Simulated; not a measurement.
hcp Ru, treated with r²SCAN+rVV10 (plane waves, PAW).

Run with plane-wave cutoff 600 eV, 30×30×16 k mesh (along the axes of the cell as run), Fermi–Dirac smearing 0.064 eV (set by the program), no spin polarisation, scalar-relativistic PAW data made under PBE.

Computed at the level's own relaxed cell.

```
Ru
1.0
    2.69707     0.00000     0.00000
   -1.34854     2.33573     0.00000
    0.00000     0.00000     4.25113
Ru
2
Direct
  0.66667   0.33333   0.75000
  0.33333   0.66667   0.25000
```

Task: Give the elastic tensor (Voigt notation, GPa, ions relaxed, in the Cartesian axes of the cell as printed).

Result: 
```
  627.7   204.0   189.3     0.0     0.0     0.0
  204.0   627.7   189.3     0.0     0.0     0.0
  189.3   189.3   712.8     0.0     0.0     0.0
    0.0     0.0     0.0   205.9     0.0     0.0
    0.0     0.0     0.0     0.0   205.9     0.0
    0.0     0.0     0.0     0.0     0.0   211.9
```

Measured, for comparison: elastic constant C11 563 GPa, elastic constant C12 188 GPa, elastic constant C44 181 GPa, elastic constant C33 624 GPa, elastic constant C13 168 GPa (temperature not stated, no zero-point or thermal correction; as tabulated in Mehl and Papaconstantopoulos (1996), arXiv:mtrl-th/9602003). Computed (rounded) less measured: elastic constant C11 +12 %, elastic constant C12 +9 %, elastic constant C44 +14 %, elastic constant C33 +14 %. A static lattice is as a rule a little smaller and stiffer than an uncorrected measurement, so a correction for this would narrow these differences, which are all positive.

Computed values are for the static lattice.
